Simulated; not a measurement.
**CO (singlet): one geometry, many settings at distance O1–C2 = 1.123 Å**

Aim: run CO (singlet) at one geometry under a spread of methods and options, and see what each costs and gives.

The runs use an electronic-structure code, Gaussian basis; the settings change from run to run.

22 further runs of the same task are left out: 15 that didn't finish, 7 set aside as unsound or not needed.

**1. What is computed**

The geometry derives from a PBE0/def2-TZVP stationary point (not a proven minimum). One bond is set to the value named and the two fragments are kept rigid.

2 atoms, charge 0, spin multiplicity 1.

Atoms are counted from 1 here; the program's logs count them from 0.

Bond lengths: O1–C2 1.123 Å.

**2. MP2 on UHF/6-31G**

Input file in.yaml:

```yaml
crystal:
  periodic: [false, false, false]
  atoms:
    - {symbol: O, position_ang: [0.000000, 0.000000, 0.000000]}
    - {symbol: C, position_ang: [0.000000, 0.000000, 1.123387]}
basis:
  gaussian: {orbitals: 6-31G}
magnetization: {spin_polarized: true, initial_magnetization: 0}
correlation: {method: mp2, electrons: outside_noble_gas}
```

Launch:

```
dft run in.yaml --threads 1 --pin off --events-out ev --progress --plain --max-ram 2393MiB
```

Standard output:

```text
Functional definition: HF
  name "HF"
  cite "Fock, Z. Phys. 61, 126 (1930) doi:10.1007/BF01340294"
  parent pbe
  exchange = exact_x
  correlation = 0
205 factors; integrals over basis functions are off by at most 1.3e-4 eV
mean field evaluation 1: about -3064.6279 eV, gradient 1.7e1 eV
mean field evaluation 2: about -3064.6409 eV, gradient 1.7e1 eV
mean field evaluation 4: about -3065.8218 eV, gradient 9.2e-1 eV
mean field evaluation 8: about -3065.8277 eV, gradient 7.2e-4 eV
mean field -3065.82765216 eV, -112.6670881242 hartree, gradient 1.9e-6 eV, S^2 0.000000; 0 other end points of the search recorded, 0 dependent functions left out
2 core orbitals not correlated: weight in the atoms' cores, before any rotation towards them, 1.000 or more for the frozen orbitals, at most 0.000 for the correlated occupied ones
reference -3065.82765216 eV, -112.6670881242 hartree; 5, 5 occupied and 11, 11 virtual orbitals, 205 factors
second order -5.68790979 eV of doubles, -0.00000000 eV of singles
Total energy: -3071.51556195 eV, -112.8761149535 hartree
```

It took 0.09 s on 1 thread of Arm Neoverse V2, shared host.

From the report: ⟨S²⟩ of the determinant 0.000 (pure singlet: 0.00).

**3. CCSDT(Q) on RHF/6-31G**

Input file in.yaml:

```yaml
crystal:
  periodic: [false, false, false]
  atoms:
    - {symbol: O, position_ang: [0.000000, 0.000000, 0.000000]}
    - {symbol: C, position_ang: [0.000000, 0.000000, 1.123387]}
basis:
  gaussian: {orbitals: 6-31G}
magnetization: {spin_polarized: false}
correlation: {method: ccsdt_q, electrons: outside_noble_gas}
scf: {lower_state_search: off}
```

Launched as before.

Standard output (excerpt; [...] marks lines left out):

```text
Functional definition: HF
  name "HF"
  cite "Fock, Z. Phys. 61, 126 (1930) doi:10.1007/BF01340294"
  parent pbe
[...]
340 factors; integrals over basis functions are off by at most 4.6e-8 eV
[...]
mean field -3065.82773864 eV, -112.6670913022 hartree, gradient 2.7e-6 eV, S^2 0.000000; 0 other end points of the search recorded, 0 dependent functions left out
2 core orbitals not correlated: weight in the atoms' cores, before any rotation towards them, 1.000 or more for the frozen orbitals, at most 0.000 for the correlated occupied ones
reference -3065.82773864 eV, -112.6670913022 hartree; 5, 5 occupied and 11, 11 virtual orbitals, 340 factors
second order -5.68798321 eV of doubles, -0.00000000 eV of singles
cycle   1  -5.24811645 eV  change    4.4e-1 eV  update   1.1e-1
[...]
cycle  12  -5.84421361 eV  change   -1.1e-6 eV  update   4.1e-7
perturbative correction -0.02153965 eV, -0.0007915674 hartree
Total energy: -3071.69349189 eV, -112.8826537584 hartree
Checks for a lower state left out: stability, starts, cluster_reference, orbital_swaps, neighbouring_geometries, increment
```

Wall time 0.45 s (1 thread of Arm Neoverse V2, shared host).

From the report: correlation -5.8658 eV; T1 0.018; largest double amplitude 0.09.

**4. BCCD on RHF/6-31++G****

Input file in.yaml:

```yaml
crystal:
  periodic: [false, false, false]
  atoms:
    - {symbol: O, position_ang: [0.000000, 0.000000, 0.000000]}
    - {symbol: C, position_ang: [0.000000, 0.000000, 1.123387]}
basis:
  gaussian: {orbitals: "6-31++G**"}
magnetization: {spin_polarized: false}
correlation: {method: bccd, electrons: outside_noble_gas}
```

The command is unchanged.

Standard output (excerpt; [...] marks lines left out):

```text
Functional definition: HF
  name "HF"
  cite "Fock, Z. Phys. 61, 126 (1930) doi:10.1007/BF01340294"
  parent pbe
[...]
335 factors; integrals over basis functions are off by at most 7.5e-4 eV
[...]
mean field -3067.86235605 eV, -112.7418621129 hartree, gradient 8.9e-7 eV, S^2 0.000000; 0 other end points of the search recorded, 0 dependent functions left out
2 core orbitals not correlated: weight in the atoms' cores, before any rotation towards them, 1.000 or more for the frozen orbitals, at most 0.000 for the correlated occupied ones
reference -3067.86235605 eV, -112.7418621129 hartree; 5, 5 occupied and 31, 31 virtual orbitals, 335 factors
second order -7.77010981 eV of doubles, -0.00000000 eV of singles
cycle   1  -7.53604900 eV  change    2.3e-1 eV  update   9.4e-2
[...]
cycle   9  -7.90306268 eV  change    4.1e-6 eV  update   5.4e-6
Total energy: -3075.76541872 eV, -113.0322943094 hartree
```

It took 0.27 s on 1 thread of Arm Neoverse V2, shared host.

From the report: correlation -7.9031 eV; largest double amplitude 0.05.

**5. CCSDT/6-31G***

Input file in.yaml:

```yaml
crystal:
  periodic: [false, false, false]
  atoms:
    - {symbol: O, position_ang: [0.000000, 0.000000, 0.000000]}
    - {symbol: C, position_ang: [0.000000, 0.000000, 1.123387]}
basis:
  gaussian: {orbitals: "6-31G*"}
magnetization: {spin_polarized: false}
hamiltonian: {xc: {name: PBE}}
correlation: {method: ccsdt, electrons: valence}
output: {forces: true}
```

The command is unchanged.

Standard output (excerpt; [...] marks lines left out):

```text
Functional definition: PBE
  name "PBE"
  cite "Perdew, Burke & Ernzerhof, Phys. Rev. Lett. 77, 3865 (1996) doi:10.1103/PhysRevLett.77.3865"
  parent pbe
[...]
464 factors; integrals over basis functions are off by at most 1.4e-7 eV
[...]
mean field -3079.83336833 eV, -113.1817887000 hartree, gradient 2.6e-7 eV, S^2 0.000000; 0 other end points of the search recorded, 0 dependent functions left out
2 core orbitals not correlated: weight in the atoms' cores, before any rotation towards them, 1.000 or more for the frozen orbitals, at most 0.000 for the correlated occupied ones
reference -3067.32221562 eV, -112.7220123182 hartree; 5, 5 occupied and 23, 23 virtual orbitals, 464 factors
second order -8.15189936 eV of doubles, -0.31690414 eV of singles
cycle   1  -7.75094609 eV  change    7.0e-1 eV  update   1.2e-1
[...]
cycle  13  -8.51084399 eV  change    2.7e-7 eV  update   1.6e-7
[...]
Total energy: -3075.83305961 eV, -113.0347800661 hartree
Atom 0 at     0.000000     0.000000     0.000000 Å, force    -0.000000     0.000000    -3.126532 eV/Å
Atom 1 at     0.000000     0.000000     1.123387 Å, force     0.000000    -0.000000     3.126532 eV/Å
Dipole moment:    -0.000000     0.000000    -0.016676 e Å
```

Run time: 3.3 s. Hardware: 1 thread of Arm Neoverse V2, shared host.

From the report: correlation -8.5108 eV; T1 0.010; largest double amplitude 0.08. The orbitals are Kohn-Sham ones, so correlation energy and T1 don't compare with those on Hartree-Fock orbitals.

**6. BCCD(T) on UHF/def2-SVPD**

Input file in.yaml:

```yaml
crystal:
  periodic: [false, false, false]
  atoms:
    - {symbol: O, position_ang: [0.000000, 0.000000, 0.000000]}
    - {symbol: C, position_ang: [0.000000, 0.000000, 1.123387]}
basis:
  gaussian: {orbitals: def2-SVPD}
magnetization: {spin_polarized: true, initial_magnetization: 0}
correlation: {method: bccd_t, electrons: valence}
accuracy: high
output: {forces: true}
```

The command is unchanged.

Standard output (excerpt; [...] marks lines left out):

```text
Functional definition: HF
  name "HF"
  cite "Fock, Z. Phys. 61, 126 (1930) doi:10.1007/BF01340294"
  parent pbe
[...]
774 factors; integrals over basis functions are off by at most 3.3e-9 eV
[...]
mean field -3065.41099262 eV, -112.6517761686 hartree, gradient 5.7e-9 eV, S^2 0.000000; 0 other end points of the search recorded, 0 dependent functions left out
2 core orbitals not correlated: weight in the atoms' cores, before any rotation towards them, 1.000 or more for the frozen orbitals, at most 0.000 for the correlated occupied ones
reference -3065.41099262 eV, -112.6517761686 hartree; 5, 5 occupied and 36, 36 virtual orbitals, 774 factors
second order -8.04468188 eV of doubles, -0.00000000 eV of singles
cycle   1  -7.83581886 eV  change    2.1e-1 eV  update   9.3e-2
[...]
cycle  19  -8.20230377 eV  change   8.3e-10 eV  update   1.0e-9
perturbative correction -0.36435019 eV, -0.0133896226 hartree
[...]
Total energy: -3073.97764658 eV, -112.9665948949 hartree
Atom 0 at     0.000000     0.000000     0.000000 Å, force     0.000000    -0.000000    -2.275634 eV/Å
Atom 1 at     0.000000     0.000000     1.123387 Å, force    -0.000000     0.000000     2.275634 eV/Å
Dipole moment:     0.000000    -0.000000    -0.035914 e Å
```

It took 6.5 s on 1 thread of Arm Neoverse V2, shared host; peak memory 0.28 GiB.

From the report: ⟨S²⟩ of the determinant 0.000 (pure singlet: 0.00); correlation -8.5667 eV; largest double amplitude 0.05.

**7. CCSDTQ on RHF/6-31G**

Input file in.yaml:

```yaml
crystal:
  periodic: [false, false, false]
  atoms:
    - {symbol: O, position_ang: [0.000000, 0.000000, 0.000000]}
    - {symbol: C, position_ang: [0.000000, 0.000000, 1.123387]}
basis:
  gaussian: {orbitals: 6-31G}
magnetization: {spin_polarized: false}
correlation: {method: ccsdtq, electrons: outside_noble_gas}
accuracy: high
```

Same command.

Standard output (excerpt; [...] marks lines left out):

```text
Functional definition: HF
  name "HF"
  cite "Fock, Z. Phys. 61, 126 (1930) doi:10.1007/BF01340294"
  parent pbe
[...]
354 factors; integrals over basis functions are off by at most 2.0e-9 eV
[...]
mean field -3065.82773868 eV, -112.6670913038 hartree, gradient 2.1e-8 eV, S^2 0.000000; 0 other end points of the search recorded, 0 dependent functions left out
2 core orbitals not correlated: weight in the atoms' cores, before any rotation towards them, 1.000 or more for the frozen orbitals, at most 0.000 for the correlated occupied ones
reference -3065.82773868 eV, -112.6670913038 hartree; 5, 5 occupied and 11, 11 virtual orbitals, 354 factors
second order -5.68798323 eV of doubles, -0.00000000 eV of singles
cycle   1  -5.24811581 eV  change    4.4e-1 eV  update   1.1e-1
[...]
cycle  22  -5.86328573 eV  change   5.7e-10 eV  update  3.3e-10
Total energy: -3071.69102441 eV, -112.8825630799 hartree
```

Run time: 6.5 s. Hardware: 1 thread of Arm Neoverse V2, shared host.

From the report: correlation -5.8633 eV; T1 0.017; largest double amplitude 0.09.

**8. The runs in one table**

Where basis and cores are those of an earlier FCI/6-31G run (-3071.6927 eV), and the state is the same kind, the miss against it is given.

| level | correlated | functions | energy (eV) | from FCI (meV) | time |
| --- | --- | --- | --- | --- | --- |
| MP2 on UHF/6-31G | outside noble gas | 18 | -3071.5156 | 177.1 | 0.09 s |
| CCSDT(Q) on RHF/6-31G | outside noble gas | 18 | -3071.6935 | -0.8 | 0.45 s |
| BCCD on RHF/6-31++G** | outside noble gas | 38 | -3075.7654 |  | 0.27 s |
| CCSDT/6-31G* (on PBE orbitals) | valence | 30 | -3075.8331 |  | 3.3 s |
| BCCD(T) on UHF/def2-SVPD | valence | 43 | -3073.9776 |  | 6.5 s |
| CCSDTQ on RHF/6-31G | outside noble gas | 18 | -3071.6910 | 1.7 | 6.5 s |

**9. Results**

| quantity | value |
| --- | --- |
| runs | 6 |
| quickest | MP2 on UHF/6-31G, 0.09 s |
| slowest | BCCD(T) on UHF/def2-SVPD, 6.5 s |

What this shows: Total energies in different bases, with other cores or another treatment of relativity can't be set against each other. BCCD(T) on UHF/def2-SVPD took 72 times as long as MP2 on UHF/6-31G; the jobs differ in more than the method. Among the correlated runs with a miss given, it spans -1 to +177 meV.
